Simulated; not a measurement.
# H3S+ (singlet): correlated methods under varied settings at distance S1–H2 = 1.091 Å, part 2 of 2

Gaussian basis; the settings change from run to run. The steps go on from the part before.

## 7. CCSDT(Q)/cc-pVDZ

Contents of in.yaml:

```yaml
crystal:
  periodic: [false, false, false]
  atoms:
    - {symbol: S, position_ang: [0.006809, 0.000075, -0.058336]}
    - {symbol: H, position_ang: [0.925690, 0.009845, 0.529748]}
    - {symbol: H, position_ang: [-0.581739, 0.987530, 0.663077]}
    - {symbol: H, position_ang: [-0.560558, -0.999758, 0.662997]}
basis:
  gaussian: {orbitals: cc-pVDZ}
total_charge: 1
magnetization: {spin_polarized: false}
hamiltonian: {xc: {name: PBE}}
correlation: {method: ccsdt_q, electrons: outside_noble_gas, diis_vectors: 2}
scf: {lower_state_search: full}
output: {forces: true}
```

On the command line:

```
dft run in.yaml --threads 1 --pin off --events-out ev --progress --plain --max-ram 2393MiB
```

Log:

```text
Functional definition: PBE
  name "PBE"
  cite "Perdew, Burke & Ernzerhof, Phys. Rev. Lett. 77, 3865 (1996) doi:10.1103/PhysRevLett.77.3865"
  parent pbe
  parameter kappa = 0.804
  parameter beta = 0.06672455060314922
  exchange = pbe_x(kappa = kappa, mu = beta*pi^2/3)
  correlation = pbe_c(beta = beta)
627 factors; integrals over basis functions are off by at most 2.0e-7 eV
mean field evaluation 1: about -10866.7573 eV, gradient 2.7e1 eV
mean field evaluation 2: about -10866.7517 eV, gradient 2.7e1 eV
mean field evaluation 4: about -10868.9784 eV, gradient 3.0e0 eV
mean field evaluation 8: about -10869.0092 eV, gradient 2.2e-2 eV
mean field -10869.00922434 eV, -399.4287217156 hartree, gradient 3.4e-6 eV, S^2 0.000000; 0 other end points of the search recorded, 0 dependent functions left out
5 core orbitals not correlated: weight in the atoms' cores, before any rotation towards them, 1.000 or more for the frozen orbitals, at most 0.000 for the correlated occupied ones
reference -10854.85610640 eV, -398.9086042246 hartree; 4, 4 occupied and 24, 24 virtual orbitals, 627 factors
second order -4.05869035 eV of doubles, -0.12080412 eV of singles
cycle   1  -4.63484784 eV  change   -4.6e-1 eV  update   4.8e-2
cycle   2  -4.87934252 eV  change   -2.4e-1 eV  update   1.8e-2
cycle   3  -4.89615704 eV  change   -1.7e-2 eV  update   4.7e-3
cycle   4  -4.89802388 eV  change   -1.9e-3 eV  update   1.4e-3
cycle   5  -4.89603564 eV  change    2.0e-3 eV  update   5.2e-4
cycle   6  -4.89532902 eV  change    7.1e-4 eV  update   1.8e-4
cycle   7  -4.89500773 eV  change    3.2e-4 eV  update   7.0e-5
cycle   8  -4.89500062 eV  change    7.1e-6 eV  update   2.5e-5
cycle   9  -4.89497933 eV  change    2.1e-5 eV  update   1.1e-5
cycle  10  -4.89497872 eV  change    6.2e-7 eV  update   4.6e-6
cycle  11  -4.89497643 eV  change    2.3e-6 eV  update   2.1e-6
cycle  12  -4.89497654 eV  change   -1.1e-7 eV  update   8.5e-7
perturbative correction -0.00534277 eV, -0.0001963431 hartree
the calculation of the forces begins
mean field evaluation 16: about -10854.8526 eV, gradient 1.4e1 eV
Total energy: -10859.75642571 eV, -399.0886876376 hartree
Atom 0 at     0.006809     0.000075    -0.058336 Å, force   -12.301279    -0.130791    -7.926273 eV/Å
Atom 1 at     0.925690     0.009845     0.529748 Å, force    12.612527     0.134111     7.865743 eV/Å
Atom 2 at    -0.581739     0.987530     0.663077 Å, force    -0.157676     0.190822     0.030273 eV/Å
Atom 3 at    -0.560558    -0.999758     0.662997 Å, force    -0.153573    -0.194142     0.030257 eV/Å
Dipole moment:    -0.046559    -0.000510     0.331232 e Å
```

Wall time 24 s (1 thread of AMD EPYC, shared host); peak memory 0.28 GiB.

From the report: correlation -4.9003 eV; T1 0.012; largest double amplitude 0.06. The orbitals are Kohn-Sham ones, so correlation energy and T1 don't compare with those on Hartree-Fock orbitals.

## 8. BCCD on RHF/STO-3G

in.yaml, as its differences from that of step 7:

```diff
@@ -8,8 +8,7 @@
 basis:
-  gaussian: {orbitals: cc-pVDZ}
+  gaussian: {orbitals: STO-3G}
 total_charge: 1
 magnetization: {spin_polarized: false}
-hamiltonian: {xc: {name: PBE}}
-correlation: {method: ccsdt_q, electrons: outside_noble_gas, diis_vectors: 2}
-scf: {lower_state_search: full}
+hamiltonian: {pseudopotentials: {relativity: scalar}}
+correlation: {method: bccd, electrons: outside_noble_gas}
 output: {forces: true}
```

Launched as before.

Log:

```text
Functional definition: HF
  name "HF"
  cite "Fock, Z. Phys. 61, 126 (1930) doi:10.1007/BF01340294"
  parent pbe
  exchange = exact_x
  correlation = 0
131 factors; integrals over basis functions are off by at most 1.5e-5 eV
mean field evaluation 1: about -10759.8579 eV, gradient 8.4e0 eV
mean field evaluation 2: about -10759.8706 eV, gradient 8.4e0 eV
mean field evaluation 4: about -10760.1662 eV, gradient 1.9e-1 eV
mean field evaluation 8: about -10760.1663 eV, gradient 3.5e-6 eV
mean field -10760.16628240 eV, -395.4288173755 hartree, gradient 3.5e-6 eV, S^2 0.000000; 0 other end points of the search recorded, 0 dependent functions left out
5 core orbitals not correlated: weight in the atoms' cores, before any rotation towards them, 1.000 or more for the frozen orbitals, at most 0.000 for the correlated occupied ones
reference -10760.16628240 eV, -395.4288173755 hartree; 4, 4 occupied and 3, 3 virtual orbitals, 131 factors
second order -1.01579096 eV of doubles, -0.00000000 eV of singles
cycle   1  -1.32284775 eV  change   -3.1e-1 eV  update   4.4e-2
cycle   2  -1.48621962 eV  change   -1.6e-1 eV  update   1.7e-2
cycle   3  -1.48886270 eV  change   -2.6e-3 eV  update   2.2e-3
cycle   4  -1.48911330 eV  change   -2.5e-4 eV  update   4.6e-4
cycle   5  -1.48900638 eV  change    1.1e-4 eV  update   7.1e-5
cycle   6  -1.48899613 eV  change    1.0e-5 eV  update   1.9e-5
cycle   7  -1.48900269 eV  change   -6.6e-6 eV  update   2.8e-6
the calculation of the forces begins
Total energy: -10761.65528508 eV, -395.4835372149 hartree
Relativity: scalar
Atom 0 at     0.006809     0.000075    -0.058336 Å, force   -14.721868    -0.156484   -10.565487 eV/Å
Atom 1 at     0.925690     0.009845     0.529748 Å, force    15.566006     0.165512     9.788353 eV/Å
Atom 2 at    -0.581739     0.987530     0.663077 Å, force    -0.429604     0.702472     0.388595 eV/Å
Atom 3 at    -0.560558    -0.999758     0.662997 Å, force    -0.414534    -0.711500     0.388538 eV/Å
Dipole moment:    -0.058561    -0.000641     0.411630 e Å
```

It took 0.47 s on 1 thread of AMD EPYC, shared host.

From the report: correlation -1.4890 eV; largest double amplitude 0.09.

## 9. BCCD(T) on UHF/cc-pVDZ

Contents of in.yaml:

```yaml
crystal:
  periodic: [false, false, false]
  atoms:
    - {symbol: S, position_ang: [0.006809, 0.000075, -0.058336]}
    - {symbol: H, position_ang: [0.925690, 0.009845, 0.529748]}
    - {symbol: H, position_ang: [-0.581739, 0.987530, 0.663077]}
    - {symbol: H, position_ang: [-0.560558, -0.999758, 0.662997]}
basis:
  gaussian: {orbitals: cc-pVDZ, point_charges: [{charge: -1.00, position_ang: [5.563, 0.471, -0.806]}]}
total_charge: 1
magnetization: {spin_polarized: true, initial_magnetization: 0}
correlation: {method: bccd_t, electrons: outside_noble_gas}
```

Launched as before.

Log:

```text
Functional definition: HF
  name "HF"
  cite "Fock, Z. Phys. 61, 126 (1930) doi:10.1007/BF01340294"
  parent pbe
  exchange = exact_x
  correlation = 0
320 factors; integrals over basis functions are off by at most 9.9e-4 eV
mean field evaluation 1: about -10856.7067 eV, gradient 1.1e1 eV
mean field evaluation 2: about -10856.7112 eV, gradient 1.1e1 eV
mean field evaluation 4: about -10857.6141 eV, gradient 9.6e-1 eV
mean field evaluation 8: about -10857.6263 eV, gradient 1.7e-6 eV
mean field evaluation 16: about -10857.6261 eV, gradient 1.3e-1 eV
mean field -10857.62634622 eV, -399.0104086602 hartree, gradient 1.8e-6 eV, S^2 0.000000; 0 other end points of the search recorded, 0 dependent functions left out
5 core orbitals not correlated: weight in the atoms' cores, before any rotation towards them, 1.000 or more for the frozen orbitals, at most 0.000 for the correlated occupied ones
reference -10857.62634622 eV, -399.0104086602 hartree; 4, 4 occupied and 24, 24 virtual orbitals, 320 factors
second order -3.92631275 eV of doubles, -0.00000000 eV of singles
cycle   1  -4.46072808 eV  change   -5.3e-1 eV  update   4.6e-2
cycle   2  -4.61953174 eV  change   -1.6e-1 eV  update   1.5e-2
cycle   3  -4.62661439 eV  change   -7.1e-3 eV  update   3.4e-3
cycle   4  -4.62592205 eV  change    6.9e-4 eV  update   8.8e-4
cycle   5  -4.62565772 eV  change    2.6e-4 eV  update   2.9e-4
cycle   6  -4.62559033 eV  change    6.7e-5 eV  update   7.5e-5
cycle   7  -4.62560982 eV  change   -1.9e-5 eV  update   1.7e-5
cycle   8  -4.62560891 eV  change    9.2e-7 eV  update   5.0e-6
perturbative correction -0.09786332 eV, -0.0035964108 hartree
Total energy: -10862.34981845 eV, -399.1839930629 hartree
```

It took 1.3 s on 1 thread of AMD EPYC, shared host.

From the report: ⟨S²⟩ of the determinant 0.000 (pure singlet: 0.00); correlation -4.7235 eV; largest double amplitude 0.05.

## 10. MP2 on UHF/cc-pVDZ

in.yaml, as its differences from that of step 9:

```diff
@@ -8,5 +8,5 @@
 basis:
-  gaussian: {orbitals: cc-pVDZ, point_charges: [{charge: -1.00, position_ang: [5.563, 0.471, -0.806]}]}
+  gaussian: {orbitals: cc-pVDZ}
 total_charge: 1
 magnetization: {spin_polarized: true, initial_magnetization: 0}
-correlation: {method: bccd_t, electrons: outside_noble_gas}
+correlation: {method: mp2, electrons: outside_noble_gas}
```

Same command.

Log:

```text
Functional definition: HF
  name "HF"
  cite "Fock, Z. Phys. 61, 126 (1930) doi:10.1007/BF01340294"
  parent pbe
  exchange = exact_x
  correlation = 0
320 factors; integrals over basis functions are off by at most 1.1e-3 eV
mean field evaluation 1: about -10854.1620 eV, gradient 1.1e1 eV
mean field evaluation 2: about -10854.1666 eV, gradient 1.1e1 eV
mean field evaluation 4: about -10855.0823 eV, gradient 9.7e-1 eV
mean field evaluation 8: about -10855.0945 eV, gradient 1.7e-6 eV
mean field -10855.09447044 eV, -398.9173639414 hartree, gradient 1.9e-6 eV, S^2 0.000000; 0 other end points of the search recorded, 0 dependent functions left out
5 core orbitals not correlated: weight in the atoms' cores, before any rotation towards them, 1.000 or more for the frozen orbitals, at most 0.000 for the correlated occupied ones
reference -10855.09447044 eV, -398.9173639414 hartree; 4, 4 occupied and 24, 24 virtual orbitals, 320 factors
second order -3.92778946 eV of doubles, -0.00000000 eV of singles
Total energy: -10859.02225990 eV, -399.0617075416 hartree
```

Wall time 0.64 s (1 thread of AMD EPYC, shared host).

From the report: ⟨S²⟩ of the determinant 0.000 (pure singlet: 0.00).

## 11. All runs side by side

Where basis and cores are those of an earlier RCCSDTQ/cc-pVDZ run (-10859.8348 eV), and the state is the same kind, the miss against it is given. † marks a result that the program doubts.

```tsv
level	correlated	functions	energy (eV)	from RCCSDTQ (meV)	time
CCSD/def2-SVP (beside a point charge, on PBE0 orbitals)	outside noble gas	33	-10852.3407		1 s
NEVPT2(4,3)/cc-pVDZ †	valence	33	-10858.9116		2.4 s
CCSDTQ on RHF/STO-3G	valence	12	-10738.9909		2.1 s
NEVPT4(SD)(4,2)/cc-pVDZ †	outside noble gas	33	-10859.7276	107.2	1.4 s
CCSD/def2-mTZVP (on PBE orbitals)	outside noble gas	31	-10859.0593		3 s
CCSDT(Q)/cc-pVDZ (on PBE orbitals)	outside noble gas	33	-10859.7564	78.3	24 s
BCCD on RHF/STO-3G (relativity set)	outside noble gas	12	-10761.6553		0.47 s
BCCD(T) on UHF/cc-pVDZ (beside a point charge)	outside noble gas	33	-10862.3498		1.3 s
MP2 on UHF/cc-pVDZ	outside noble gas	33	-10859.0223	812.5	0.64 s
```

## 12. Outcome

The summary covers parts 1 to 2.

```
quantity                                        value
    runs                                            9
quickest  BCCD on RHF/STO-3G (relativity set), 0.47 s
 slowest     CCSDT(Q)/cc-pVDZ (on PBE orbitals), 24 s
```

**Reading.** Total energies in different bases, with other cores or another treatment of relativity can't be set against each other. CCSDT(Q)/cc-pVDZ (on PBE orbitals) took 51 times as long as BCCD on RHF/STO-3G (relativity set); the jobs differ in more than the method. Among the correlated runs with a miss given, it spans +78 to +813 meV. Cores frozen from Kohn-Sham orbitals shift the total energy.
